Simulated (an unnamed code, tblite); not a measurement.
# The cluster CoF2: one state, many levels, part 2 of 2

How do method and basis change the picture of the cluster CoF2 (doublet)?

unnamed code, Gaussian basis; as each input shows. The steps go on from the part before.

## Step 17: CCSD(T)/def2-TZVPP

Input file in.yaml:

```yaml
crystal:
  periodic: [false, false, false]
  atoms:
    - {symbol: Co, position_ang: [0.000004, 0.000045, 0.000017]}
    - {symbol: F, position_ang: [0.240903, -0.625433, 1.582143]}
    - {symbol: F, position_ang: [-0.240907, 0.625388, -1.582160]}
basis:
  gaussian: {orbitals: def2-TZVPP, initial_orbitals: start.molden}
magnetization: {spin_polarized: true, initial_magnetization: 1}
correlation: {method: ccsd_t}
scf: {omitted_lower_state_checks: [starts, cluster_reference]}
output: {orbitals: {seedname: orbitals}}
```

Command:

```
$ dft run in.yaml --threads 4 --pin off --events-out ev --progress --plain --max-ram 3916MiB
```

The program printed (excerpt; [...] marks lines left out):

```text
Functional definition: HF
  name "HF"
  cite "Fock, Z. Phys. 61, 126 (1930) doi:10.1007/BF01340294"
  parent pbe
[...]
877 factors; integrals over basis functions are off by at most 7.1e-4 eV
[...]
mean field -43004.93564474 eV, -1580.4022351519 hartree, gradient 4.0e-6 eV, S^2 1.758561; 0 other end points of the search recorded, 0 dependent functions left out
7 core orbitals not correlated: weight in the atoms' cores, before any rotation towards them, 1.000 or more for the frozen orbitals, at most 0.000 for the correlated occupied ones
reference -43004.93564474 eV, -1580.4022351519 hartree; 16, 15 occupied and 103, 104 virtual orbitals, 877 factors
second order -30.18307618 eV of doubles, -0.00000000 eV of singles
cycle   1  -28.66709468 eV  change     1.5e0 eV  update   1.6e-1
[...]
cycle  21  -29.89283217 eV  change   -2.7e-5 eV  update   1.7e-5
perturbative correction -1.01156231 eV, -0.0371742291 hartree
WARN: the results are in doubt because among natural orbitals the method converges to other amplitudes
Total energy: -43035.84003922 eV, -1581.5379507011 hartree
In doubt: among natural orbitals the method converges to other amplitudes
Checks for a lower state left out: starts, cluster_reference
```

Wall time 26 s (4 threads of Arm Neoverse V2, shared host); peak memory 1.1 GiB.

Report: Hartree-Fock HOMO -14.77 eV, LUMO 0.11 eV (over both spins); ⟨S²⟩ 1.759 (pure: 0.75); T1 0.031. Doubts: state flagged by the program, spin contamination.

## Step 18: MP2/def2-TZVP

Input file in.yaml:

```yaml
crystal:
  periodic: [false, false, false]
  atoms:
    - {symbol: Co, position_ang: [0.000004, 0.000045, 0.000017]}
    - {symbol: F, position_ang: [0.240903, -0.625433, 1.582143]}
    - {symbol: F, position_ang: [-0.240907, 0.625388, -1.582160]}
basis:
  gaussian: {orbitals: def2-TZVP, initial_orbitals: start.molden}
magnetization: {spin_polarized: true, initial_magnetization: 1}
correlation: {method: mp2}
scf: {omitted_lower_state_checks: [starts]}
output: {orbitals: {seedname: orbitals}}
```

The command is unchanged.

The program printed:

```text
Functional definition: HF
  name "HF"
  cite "Fock, Z. Phys. 61, 126 (1930) doi:10.1007/BF01340294"
  parent pbe
  exchange = exact_x
  correlation = 0
these checks for a lower state are left out or cut short: starts
853 factors; integrals over basis functions are off by at most 8.8e-4 eV
mean field evaluation 1: about -43002.9094 eV, gradient 2.2e1 eV
mean field evaluation 2: about -43004.6259 eV, gradient 2.3e0 eV
mean field evaluation 4: about -43004.7163 eV, gradient 2.6e-1 eV
mean field evaluation 8: about -43004.7166 eV, gradient 2.9e-6 eV
mean field -43004.71662950 eV, -1580.3941864903 hartree, gradient 2.9e-6 eV, S^2 1.757775; 0 other end points of the search recorded, 0 dependent functions left out
7 core orbitals not correlated: weight in the atoms' cores, before any rotation towards them, 1.000 or more for the frozen orbitals, at most 0.000 for the correlated occupied ones
reference -43004.71662950 eV, -1580.3941864903 hartree; 16, 15 occupied and 84, 85 virtual orbitals, 853 factors
second order -26.91747472 eV of doubles, -0.00000000 eV of singles
Total energy: -43031.63410422 eV, -1581.3833854408 hartree
Checks for a lower state left out: starts
```

Run time: 1.7 s. Hardware: 4 threads of Arm Neoverse V2, shared host.

Report: Hartree-Fock HOMO -14.78 eV, LUMO 0.06 eV (over both spins); ⟨S²⟩ 1.758 (pure: 0.75). Doubts: spin contamination.

## Step 19: RPA/def2-TZVP

in.yaml, as its differences from that of step 18:

```diff
@@ -9,4 +9,4 @@
 magnetization: {spin_polarized: true, initial_magnetization: 1}
-correlation: {method: mp2}
+hamiltonian: {xc: pbe}
+correlation: {method: rpa}
 scf: {omitted_lower_state_checks: [starts]}
-output: {orbitals: {seedname: orbitals}}
```

Same command.

The program printed (excerpt; [...] marks lines left out):

```text
Functional definition: PBE
  name "PBE"
  cite "Perdew, Burke & Ernzerhof, Phys. Rev. Lett. 77, 3865 (1996) doi:10.1103/PhysRevLett.77.3865"
  parent pbe
[...]
853 factors; integrals over basis functions are off by at most 8.8e-4 eV
[...]
mean field -43053.06537023 eV, -1582.1709699403 hartree, gradient 1.4e-6 eV, S^2 1.753249; 0 other end points of the search recorded, 0 dependent functions left out
7 core orbitals not correlated: weight in the atoms' cores, before any rotation towards them, 1.000 or more for the frozen orbitals, at most 0.000 for the correlated occupied ones
reference -43000.47320643 eV, -1580.2382435686 hartree; 16, 15 occupied and 84, 85 virtual orbitals, 853 factors
Total energy: -43042.05845335 eV, -1581.7664732054 hartree
Checks for a lower state left out: starts
```

Run time: 4.2 s. Hardware: 4 threads of Arm Neoverse V2, shared host.

From the report: ⟨S²⟩ 1.753 (pure: 0.75). Doubts: spin contamination.

## Step 20: CCSD(T)/def2-TZVPD

Input file in.yaml:

```yaml
crystal:
  periodic: [false, false, false]
  atoms:
    - {symbol: Co, position_ang: [0.000004, 0.000045, 0.000017]}
    - {symbol: F, position_ang: [0.240903, -0.625433, 1.582143]}
    - {symbol: F, position_ang: [-0.240907, 0.625388, -1.582160]}
basis:
  gaussian: {orbitals: def2-TZVPD, initial_orbitals: start.molden}
magnetization: {spin_polarized: true, initial_magnetization: 1}
correlation: {method: ccsd_t}
scf: {omitted_lower_state_checks: [starts, cluster_reference]}
output: {orbitals: {seedname: orbitals}}
```

Same command.

The program printed (excerpt; [...] marks lines left out):

```text
Functional definition: HF
  name "HF"
  cite "Fock, Z. Phys. 61, 126 (1930) doi:10.1007/BF01340294"
  parent pbe
[...]
966 factors; integrals over basis functions are off by at most 7.0e-4 eV
[...]
mean field -43004.83307983 eV, -1580.3984659611 hartree, gradient 3.6e-6 eV, S^2 1.757796; 0 other end points of the search recorded, 0 dependent functions left out
7 core orbitals not correlated: weight in the atoms' cores, before any rotation towards them, 1.000 or more for the frozen orbitals, at most 0.000 for the correlated occupied ones
reference -43004.83307983 eV, -1580.3984659611 hartree; 16, 15 occupied and 105, 106 virtual orbitals, 966 factors
second order -27.13949625 eV of doubles, -0.00000000 eV of singles
cycle   1  -25.61939321 eV  change     1.5e0 eV  update   1.6e-1
[...]
cycle  23  -26.85672168 eV  change   -2.7e-5 eV  update   1.2e-5
perturbative correction -0.96011767 eV, -0.0352836735 hartree
WARN: the results are in doubt because among natural orbitals the method converges to other amplitudes
Total energy: -43032.64991918 eV, -1581.4207159522 hartree
In doubt: among natural orbitals the method converges to other amplitudes
Checks for a lower state left out: starts, cluster_reference
```

Wall time 29 s (4 threads of Arm Neoverse V2, shared host); peak memory 1.2 GiB.

Report: Hartree-Fock HOMO -14.79 eV, LUMO -0.01 eV (over both spins); ⟨S²⟩ 1.758 (pure: 0.75); T1 0.028. Doubts: state flagged by the program, spin contamination.

## Step 21: Levels side by side

```tsv
level	functions	HOMO (eV)	LUMO (eV)	gap (eV)	⟨S²⟩	time
HF/STO-3G	28	-5.57	4.21	9.78	2.331	0.65 s
HF/def2-TZVP	107	-14.78	0.06	14.84	1.758	3.2 s
LDA/def2-TZVP	107	-6.35	-6.88	-0.53	1.753	2.7 s
PBE-D4/def2-SVP	59	-5.47	-5.62	-0.15	1.752	3.4 s
PBE-D4/def2-TZVP	107	-6.35	-6.32	0.03	1.753	6 s
PBE-D4/def2-TZVPD	128	-6.43	-6.38	0.05	1.753	6.5 s
r2SCAN-D4/def2-TZVP	107	-7.19	-5.95	1.24	1.755	29 s
r2SCAN-D4/def2-TZVPD	128	-7.23	-5.97	1.26	1.755	39 s
B97M-V/def2-TZVP	107	-7.43	-6.12	1.31	1.754	13 s
PBE0-D4/def2-SVP	59	-8.75	-4.28	4.47	1.753	4.7 s
PBE0-D4/def2-TZVP	107	-9.36	-4.75	4.61	1.755	44 s
PBE0-D4/def2-TZVPD	128	-9.39	-4.76	4.62	1.755	11 s
CAM-B3LYP-D4/def2-TZVP	107	-11.01	-3.73	7.27	1.754	9.5 s
```

Energy pieces by basis (eV):

```tsv
basis	HF	MP2 correlation	CCSD correlation	(T)	total
def2-TZVPP	-43004.9356	-30.1831	-29.8928	-1.0116	-43035.8400
def2-TZVP	-43004.7166	-26.9175			-43031.6341 (MP2)
def2-TZVPD	-43004.8331	-27.1395	-26.8567	-0.9601	-43032.6499
```

## Step 22: Binding energy

Free atoms were run apart at each level; binding is atoms less cluster, divided by the number of atoms, without zero-point or spin-orbit terms.

```tsv
level	binding an atom (eV)
HF/def2-TZVP†	1.591
HF/def2-TZVPD†	1.624
HF/def2-TZVPP†	1.643
LDA/def2-TZVP†	3.717
PBE-D4/def2-SVP†	3.275
PBE-D4/def2-TZVP†	3.171
PBE-D4/def2-TZVPD†	3.185
r2SCAN-D4/def2-TZVP†	3.091
r2SCAN-D4/def2-TZVPD†	3.112
B97M-V/def2-TZVP†	2.940
PBE0-D4/def2-SVP†	2.868
PBE0-D4/def2-TZVP†	2.901
PBE0-D4/def2-TZVPD†	2.925
CAM-B3LYP-D4/def2-TZVP†	3.018
B2PLYP/def2-TZVP†	2.862
RPA/def2-TZVP†	2.596
MP2/def2-TZVP†	2.884
MP2/def2-TZVPD†	2.954
CCSD/def2-TZVPD†	2.730
CCSD/def2-TZVPP†	2.698
CCSD(T)/def2-TZVPD†	2.896
CCSD(T)/def2-TZVPP†	2.843
```

† marks a level with a doubtful state (flagged, unstable or spin-contaminated).

## Step 23: Outcome

This closing draws on all 2 parts.

| quantity | value |
| --- | --- |
| gap in def2-TZVP, named functionals and Hartree-Fock, smallest and largest | 0.03 eV (PBE-D4), 14.84 eV (HF) |
| correlation energy, CCSD(T)/def2-TZVPP | -30.90 eV |
| correlation energy, MP2/def2-TZVP | -26.92 eV |
| correlation energy, CCSD(T)/def2-TZVPD | -27.82 eV |
| binding an atom, functionals in def2-TZVP | 2.86 (B2PLYP) to 3.72 eV (LDA) |
| ⟨S²⟩ in def2-TZVP, named functionals and Hartree-Fock, smallest and largest | 1.753, 1.758 |
| PBE0 total energy, smallest basis above largest | 12.56 eV (def2-SVP, def2-TZVPD) |

In words: Orbital gaps of the named functionals and Hartree-Fock in def2-TZVP span 0.03 eV (PBE-D4) to 14.84 eV (HF); exact exchange widens it. LDA leaves an empty level below a filled one, so this occupation isn't an aufbau state there; left out of the range. Over the named functionals and Hartree-Fock in def2-TZVP spin contamination reaches 1.01 (HF), and every level is far from pure, so all describe a mixture with higher spin. Notes on CCSD(T)/def2-TZVPP: spin contamination, state flagged by the program.

The slowest run with a step of its own, r2SCAN-D4/def2-TZVPD, took 39 s; the quickest functional in def2-TZVP took 2.7 s (shared host).
